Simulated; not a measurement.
We consider fcc Ni, described by LDA (plane waves, PAW).

Numerical settings: plane-wave cutoff 520 eV, 32×32×32 k mesh, Fermi–Dirac smearing of 0.034 eV (narrowed automatically from the default 0.1 eV), spin-polarised with parallel moments, scalar-relativistic PAW data made under PBE.

Computed at the level's own relaxed cell.

```
CELL_PARAMETERS angstrom
      0.00000     1.71162     1.71162
      1.71162     0.00000     1.71162
      1.71162     1.71162     0.00000
ATOMIC_POSITIONS crystal
  Ni 0.00000 0.00000 0.00000
```

Question: Give the elastic tensor (Voigt notation, GPa, ions relaxed, in the Cartesian axes of the cell as printed).

Answer: 
```
  350.5   208.3   208.3     0.0     0.0     0.0
  208.3   350.5   208.3     0.0     0.0     0.0
  208.3   208.3   350.5     0.0     0.0     0.0
    0.0     0.0     0.0   161.5     0.0     0.0
    0.0     0.0     0.0     0.0   161.5     0.0
    0.0     0.0     0.0     0.0     0.0   161.5
```

Measured, for comparison: elastic constant C11 261 GPa, elastic constant C12 151 GPa, elastic constant C44 132 GPa (0 K, low-temperature values given for 0 K; zero-point effects included; as tabulated in Li et al. (2021), arXiv:2102.01972). Computed less measured: elastic constant C11 +34 %, elastic constant C12 +38 %, elastic constant C44 +22 %.

Computed values are for the static lattice.

The program is a code for electronic structure.
